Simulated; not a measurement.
# Al₂O+ (doublet): correlated methods under varied settings

Aim: run Al₂O+ (doublet) at one geometry under a spread of methods and options, and see what each costs and gives.

The runs use an electronic-structure code, Gaussian basis; the settings change from run to run.

40 further runs of the same task are left out: 12 for a known fault of the program, 14 that didn't finish, 14 set aside as unsound or not needed.

## Step 1: What is computed

The geometry is a PBE0/def2-TZVP stationary point (not a proven minimum) of the parent state, kept for this charge and spin.

3 atoms, charge 1, spin multiplicity 2.

Atoms are counted from 1 here; the program's logs count them from 0.

Bond lengths: Al1–O2 1.699 Å, O2–Al3 1.699 Å. Angles: Al1–O2–Al3 180.0°.

## Step 2: CISD/pcseg-2

Input file in.yaml:

```yaml
crystal:
  periodic: [false, false, false]
  atoms:
    - {symbol: Al, position_ang: [0.000000, 0.000000, 1.699100]}
    - {symbol: O, position_ang: [0.000000, 0.000000, 0.000000]}
    - {symbol: Al, position_ang: [0.000000, 0.000000, -1.699100]}
basis:
  gaussian: {orbitals: pcseg-2}
total_charge: 1
magnetization: {spin_polarized: false, initial_magnetization: 1}
correlation: {active_space: {ras: {orbitals: [5, 1, 81], electrons: 11, max_holes: 2, max_particles: 2}, fixed_orbitals: true}}
```

Started as:

```
$ dft run in.yaml --threads 1 --pin off --events-out ev --progress --plain --max-ram 2393MiB
```

The program printed:

```text
Functional definition: HF
  name "HF"
  cite "Fock, Z. Phys. 61, 126 (1930) doi:10.1007/BF01340294"
  parent pbe
  exchange = exact_x
  correlation = 0
640 factors; integrals over basis functions are off by at most 1.2e-3 eV
mean field evaluation 1: about -15184.9394 eV, gradient 8.5e1 eV
mean field evaluation 2: about -15184.9434 eV, gradient 8.5e1 eV
mean field evaluation 4: about -15198.5355 eV, gradient 1.2e1 eV
mean field evaluation 8: about -15198.9221 eV, gradient 2.8e-1 eV
mean field evaluation 16: about -15198.9233 eV, gradient 8.5e-4 eV
mean field evaluation 32: about -15199.0864 eV, gradient 5.5e-2 eV
mean field evaluation 64: about -15198.1880 eV, gradient 1.5e0 eV
mean field evaluation 96: about -15198.9181 eV, gradient 2.8e-1 eV
mean field -15199.08642581 eV, -558.5561238376 hartree, gradient 3.0e-6 eV, S^2 0.750000; 9 other end points of the search recorded, 0 dependent functions left out
reference -15199.08642581 eV, -558.5561238376 hartree; 17, 16 occupied and 81, 82 virtual orbitals, 640 factors
state -15207.11918167 eV, -558.8513221707 hartree
Total energy: -15207.11918167 eV, -558.8513221707 hartree
```

It took 20 s on 1 thread of Arm Neoverse V1, shared host; peak memory 0.34 GiB.

From the report: 112,904 determinants.

## Step 3: CCSD on UHF/6-31G

Input file in.yaml:

```yaml
crystal:
  periodic: [false, false, false]
  atoms:
    - {symbol: Al, position_ang: [0.000000, 0.000000, 1.699100]}
    - {symbol: O, position_ang: [0.000000, 0.000000, 0.000000]}
    - {symbol: Al, position_ang: [0.000000, 0.000000, -1.699100]}
basis:
  gaussian: {orbitals: 6-31G, point_charges: [{charge: 0.50, position_ang: [3.615, 0.110, -0.066]}]}
total_charge: 1
magnetization: {spin_polarized: true, initial_magnetization: 1}
correlation: {method: ccsd, electrons: outside_noble_gas, diis_vectors: 12}
```

The command is unchanged.

The program printed:

```text
Functional definition: HF
  name "HF"
  cite "Fock, Z. Phys. 61, 126 (1930) doi:10.1007/BF01340294"
  parent pbe
  exchange = exact_x
  correlation = 0
351 factors; integrals over basis functions are off by at most 1.1e-4 eV
mean field evaluation 1: about -15181.6514 eV, gradient 5.6e1 eV
mean field evaluation 2: about -15181.7956 eV, gradient 5.6e1 eV
mean field evaluation 4: about -15194.4383 eV, gradient 4.6e0 eV
mean field evaluation 8: about -15194.7514 eV, gradient 1.5e-1 eV
mean field evaluation 16: about -15194.7525 eV, gradient 3.6e-2 eV
mean field evaluation 32: about -15194.5798 eV, gradient 1.1e0 eV
mean field evaluation 64: about -15194.7502 eV, gradient 1.1e-2 eV
mean field evaluation 96: about -15189.2949 eV, gradient 2.3e1 eV
mean field evaluation 128: about -15194.7591 eV, gradient 1.3e-1 eV
mean field evaluation 160: about -15194.0590 eV, gradient 6.3e0 eV
mean field evaluation 192: about -15194.6822 eV, gradient 1.0e0 eV
mean field evaluation 224: about -15188.1274 eV, gradient 1.9e0 eV
mean field evaluation 256: about -15192.3000 eV, gradient 2.7e-1 eV
mean field evaluation 288: about -15192.2419 eV, gradient 6.4e-3 eV
mean field evaluation 320: about -15192.3526 eV, gradient 6.6e-4 eV
mean field evaluation 352: about -15192.3826 eV, gradient 1.7e-3 eV
mean field evaluation 384: about -15184.3432 eV, gradient 2.8e1 eV
mean field evaluation 416: about -15192.2521 eV, gradient 2.1e-1 eV
mean field evaluation 448: about -15188.2905 eV, gradient 3.2e-2 eV
mean field evaluation 480: about -15188.0375 eV, gradient 1.8e0 eV
mean field evaluation 512: about -15188.0900 eV, gradient 2.7e-2 eV
mean field evaluation 544: about -15187.2034 eV, gradient 3.5e0 eV
mean field evaluation 576: about -15187.8807 eV, gradient 1.8e-2 eV
mean field evaluation 608: about -15187.6599 eV, gradient 3.7e0 eV
mean field evaluation 640: about -15187.2551 eV, gradient 1.1e0 eV
mean field evaluation 672: about -15187.6861 eV, gradient 3.0e-3 eV
mean field evaluation 704: about -15187.6227 eV, gradient 8.1e-1 eV
mean field evaluation 736: about -15187.2188 eV, gradient 7.7e-3 eV
mean field evaluation 768: about -15194.2656 eV, gradient 3.9e0 eV
mean field evaluation 800: about -15194.7554 eV, gradient 7.1e-2 eV
mean field evaluation 832: about -15192.2318 eV, gradient 1.2e0 eV
mean field evaluation 864: about -15190.1417 eV, gradient 3.6e-2 eV
mean field -15194.76072794 eV, -558.3971573730 hartree, gradient 5.9e-6 eV, S^2 0.784606; 17 other end points of the search recorded, 0 dependent functions left out
determinant -15194.76072794 eV, -558.3971573730 hartree, with singles and doubles -15199.86418887 eV, -558.5847061031 hartree
determinant -15193.56425607 eV, -558.3531878427 hartree, with singles and doubles -15198.70162991 eV, -558.5419828492 hartree
determinant -15192.38263159 eV, -558.3097639440 hartree, with singles and doubles -15196.53937432 eV, -558.4625214220 hartree
determinant -15192.35256182 eV, -558.3086589005 hartree, with singles and doubles -15196.51386751 eV, -558.4615840638 hartree
determinant -15192.30414651 eV, -558.3068796705 hartree, with singles and doubles -15196.81184508 eV, -558.4725345375 hartree
determinant -15192.24187719 eV, -558.3045913153 hartree, with singles and doubles -15196.74349460 eV, -558.4700227038 hartree
determinant -15192.19882885 eV, -558.3030093179 hartree, with singles and doubles -15196.38261930 eV, -558.4567607811 hartree
determinant -15192.18244030 eV, -558.3024070500 hartree, with singles and doubles -15196.37073412 eV, -558.4563240089 hartree
11 core orbitals not correlated: weight in the atoms' cores, before any rotation towards them, 1.000 or more for the frozen orbitals, at most 0.000 for the correlated occupied ones
reference -15194.76072794 eV, -558.3971573730 hartree; 6, 5 occupied and 18, 19 virtual orbitals, 351 factors
second order -4.68649791 eV of doubles, -0.00000000 eV of singles
cycle   1  -4.62665620 eV  change    3.8e-3 eV  update   1.2e-1
cycle   2  -4.93723711 eV  change   -3.1e-1 eV  update   5.2e-2
cycle   3  -5.09020109 eV  change   -1.5e-1 eV  update   3.7e-2
cycle   4  -5.08901422 eV  change    1.2e-3 eV  update   1.8e-2
cycle   5  -5.10346093 eV  change   -1.4e-2 eV  update   1.3e-2
cycle   6  -5.11621639 eV  change   -1.3e-2 eV  update   8.7e-3
cycle   7  -5.11547188 eV  change    7.4e-4 eV  update   3.4e-3
cycle   8  -5.11701941 eV  change   -1.5e-3 eV  update   1.3e-3
cycle   9  -5.11740084 eV  change   -3.8e-4 eV  update   3.6e-4
cycle  10  -5.11723755 eV  change    1.6e-4 eV  update   1.7e-4
cycle  11  -5.11721925 eV  change    1.8e-5 eV  update   7.9e-5
cycle  12  -5.11723353 eV  change   -1.4e-5 eV  update   3.3e-5
cycle  13  -5.11723478 eV  change   -1.2e-6 eV  update   1.6e-5
cycle  14  -5.11723375 eV  change    1.0e-6 eV  update   8.8e-6
WARN: these amplitudes may be one of several solutions (largest doubles amplitude 0.09, level shift 0.35 eV)
Total energy: -15199.87796169 eV, -558.5852122447 hartree
```

It took 4.8 s on 1 thread of Arm Neoverse V1, shared host.

From the report: ⟨S²⟩ of the determinant 0.785 (pure doublet: 0.75); correlation -5.1172 eV; T1 0.054; largest double amplitude 0.09. The report flags that the cluster equations may have other roots.

## Step 4: CASSCF(5,6)/cc-pVDZ

Input file in.yaml:

```yaml
crystal:
  periodic: [false, false, false]
  atoms:
    - {symbol: Al, position_ang: [0.000000, 0.000000, 1.699100]}
    - {symbol: O, position_ang: [0.000000, 0.000000, 0.000000]}
    - {symbol: Al, position_ang: [0.000000, 0.000000, -1.699100]}
basis:
  gaussian: {orbitals: cc-pVDZ}
total_charge: 1
magnetization: {spin_polarized: false, initial_magnetization: 1}
correlation: {active_space: {window: {electrons: 5, orbitals: 6}}}
scf: {lower_state_search: light}
```

Same command.

The program printed:

```text
Functional definition: HF
  name "HF"
  cite "Fock, Z. Phys. 61, 126 (1930) doi:10.1007/BF01340294"
  parent pbe
  exchange = exact_x
  correlation = 0
491 factors; integrals over basis functions are off by at most 5.1e-4 eV
mean field evaluation 1: about -15185.1232 eV, gradient 7.7e1 eV
mean field evaluation 2: about -15185.1265 eV, gradient 7.7e1 eV
mean field evaluation 4: about -15197.6525 eV, gradient 8.9e0 eV
mean field evaluation 8: about -15197.9037 eV, gradient 2.1e-3 eV
mean field evaluation 16: about -15197.9037 eV, gradient 3.8e-5 eV
mean field evaluation 32: about -15198.0459 eV, gradient 2.7e-6 eV
mean field evaluation 64: about -15196.1736 eV, gradient 3.0e0 eV
mean field evaluation 96: about -15197.9037 eV, gradient 3.6e-5 eV
mean field -15198.04593534 eV, -558.5178865183 hartree, gradient 2.7e-6 eV, S^2 0.750000; 9 other end points of the search recorded, 0 dependent functions left out
reference -15198.04593534 eV, -558.5178865183 hartree; 17, 16 occupied and 33, 34 virtual orbitals, 491 factors
state -15199.54643098 eV, -558.5730287158 hartree
Total energy: -15199.54643098 eV, -558.5730287158 hartree
```

Run time: 18 s. Hardware: 1 thread of Arm Neoverse V1, shared host.

From the report: 300 determinants; active occupations 1.98, 1.97, 1.00, 0.02, 0.02, 0.00.

## Step 5: CCSD on ROHF/cc-pVDZ

in.yaml: that of step 4 with these lines changed.

```diff
@@ -10,3 +10,4 @@
 magnetization: {spin_polarized: false, initial_magnetization: 1}
-correlation: {active_space: {window: {electrons: 5, orbitals: 6}}}
-scf: {lower_state_search: light}
+hamiltonian: {pseudopotentials: {relativity: none}}
+correlation: {method: ccsd, electrons: all, diis_vectors: 4}
+accuracy: high
```

Launched as before.

The program printed:

```text
Functional definition: HF
  name "HF"
  cite "Fock, Z. Phys. 61, 126 (1930) doi:10.1007/BF01340294"
  parent pbe
  exchange = exact_x
  correlation = 0
989 factors; integrals over basis functions are off by at most 3.4e-9 eV
mean field evaluation 1: about -15185.1170 eV, gradient 7.7e1 eV
mean field evaluation 2: about -15185.1242 eV, gradient 7.7e1 eV
mean field evaluation 4: about -15197.6525 eV, gradient 8.9e0 eV
mean field evaluation 8: about -15197.9039 eV, gradient 2.1e-3 eV
mean field evaluation 16: about -15197.9039 eV, gradient 2.9e-5 eV
mean field evaluation 32: about -15198.0461 eV, gradient 4.1e-5 eV
mean field evaluation 64: about -15192.9416 eV, gradient 3.0e1 eV
mean field evaluation 96: about -15195.4949 eV, gradient 3.3e0 eV
mean field evaluation 128: about -15195.5627 eV, gradient 1.3e-1 eV
mean field evaluation 160: about -15196.8885 eV, gradient 1.5e-1 eV
mean field evaluation 192: about -15184.3367 eV, gradient 1.6e-1 eV
mean field evaluation 224: about -15196.8887 eV, gradient 2.8e-3 eV
mean field evaluation 256: about -15197.9039 eV, gradient 5.0e-3 eV
mean field evaluation 288: about -15192.2574 eV, gradient 2.3e-3 eV
mean field evaluation 320: about -15190.2076 eV, gradient 1.1e-3 eV
mean field evaluation 352: about -15190.3118 eV, gradient 5.4e-4 eV
mean field evaluation 384: about -15188.0813 eV, gradient 2.2e-4 eV
mean field evaluation 416: about -15187.2711 eV, gradient 1.0e-3 eV
mean field -15198.04611964 eV, -558.5178932910 hartree, gradient 9.1e-8 eV, S^2 0.750000; 9 other end points of the search recorded, 0 dependent functions left out
mean field evaluation 448: about -15198.1099 eV, gradient 2.0e-3 eV
mean field evaluation 480: about -15198.1077 eV, gradient 1.2e-1 eV
determinant -15198.04611964 eV, -558.5178932910 hartree, with singles and doubles -15205.78770613 eV, -558.8023913470 hartree
determinant -15197.90390019 eV, -558.5126668227 hartree, with singles and doubles -15205.84479122 eV, -558.8044891855 hartree
determinant -15196.88865684 eV, -558.4753573177 hartree, with singles and doubles -15204.74324837 eV, -558.7640082323 hartree
determinant -15195.56281211 eV, -558.4266334226 hartree, with singles and doubles -15202.72375061 eV, -558.6897930587 hartree
determinant -15198.04611964 eV, -558.5178932910 hartree, with singles and doubles -15205.81780687 eV, -558.8034975290 hartree
determinant -15197.90390019 eV, -558.5126668227 hartree, with singles and doubles -15205.84345551 eV, -558.8044400989 hartree
mean field evaluation 512: about -15197.9039 eV, gradient 6.7e-8 eV
reference -15197.90390019 eV, -558.5126668227 hartree; 17, 16 occupied and 33, 34 virtual orbitals, 989 factors
second order -7.53080522 eV of doubles, -0.08484590 eV of singles
cycle   1  -7.40054573 eV  change   -6.4e-1 eV  update   9.2e-2
cycle   2  -7.86317357 eV  change   -4.6e-1 eV  update   4.4e-2
cycle   3  -7.93833437 eV  change   -7.5e-2 eV  update   1.7e-2
cycle   4  -7.93406226 eV  change    4.3e-3 eV  update   6.3e-3
cycle   5  -7.94089093 eV  change   -6.8e-3 eV  update   2.1e-3
cycle   6  -7.93943541 eV  change    1.5e-3 eV  update   7.7e-4
cycle   7  -7.93960099 eV  change   -1.7e-4 eV  update   2.9e-4
cycle   8  -7.93956531 eV  change    3.6e-5 eV  update   9.9e-5
cycle   9  -7.93957139 eV  change   -6.1e-6 eV  update   4.0e-5
cycle  10  -7.93955345 eV  change    1.8e-5 eV  update   1.4e-5
cycle  11  -7.93955221 eV  change    1.2e-6 eV  update   5.8e-6
cycle  12  -7.93955382 eV  change   -1.6e-6 eV  update   2.5e-6
cycle  13  -7.93955490 eV  change   -1.1e-6 eV  update   1.1e-6
cycle  14  -7.93955496 eV  change   -5.9e-8 eV  update   4.6e-7
cycle  15  -7.93955479 eV  change    1.8e-7 eV  update   2.0e-7
cycle  16  -7.93955478 eV  change    8.2e-9 eV  update   9.9e-8
cycle  17  -7.93955468 eV  change    9.6e-8 eV  update   5.3e-8
cycle  18  -7.93955469 eV  change   -1.1e-8 eV  update   2.6e-8
cycle  19  -7.93955457 eV  change    1.2e-7 eV  update   7.8e-8
cycle  20  -7.93955455 eV  change    2.0e-8 eV  update   3.4e-8
cycle  21  -7.93955452 eV  change    2.9e-8 eV  update   1.3e-8
cycle  22  -7.93955451 eV  change    5.1e-9 eV  update   4.8e-9
cycle  23  -7.93955451 eV  change    2.5e-9 eV  update   1.9e-9
WARN: these amplitudes may be one of several solutions (largest doubles amplitude 0.08, level shift 4.48 eV)
Total energy: -15205.84345470 eV, -558.8044400694 hartree
```

Run time: 38 s. Hardware: 1 thread of Arm Neoverse V1, shared host; peak memory 0.29 GiB.

From the report: correlation -7.9396 eV; T1 0.017; largest double amplitude 0.08. The report flags that the cluster equations may have other roots.

## Step 6: The runs in one table

 † marks a result that the program doubts.

| level | correlated | functions | energy (eV) | time |
| --- | --- | --- | --- | --- |
| CISD/pcseg-2 | outside noble gas | 98 | -15207.1192 | 20 s |
| CCSD on UHF/6-31G (beside a point charge) † | outside noble gas | 35 | -15199.8780 | 4.8 s |
| CASSCF(5,6)/cc-pVDZ |  | 50 | -15199.5464 | 18 s |
| CCSD on ROHF/cc-pVDZ † | all | 50 | -15205.8435 | 38 s |

## Step 7: Results

| quantity | value |
| --- | --- |
| runs | 4 |
| quickest | CCSD on UHF/6-31G (beside a point charge) †, 4.8 s |
| slowest | CCSD on ROHF/cc-pVDZ †, 38 s |

Total energies in different bases, with other cores or another treatment of relativity can't be set against each other. CCSD on ROHF/cc-pVDZ † took 8 times as long as CCSD on UHF/6-31G (beside a point charge) †; the jobs differ in more than the method.
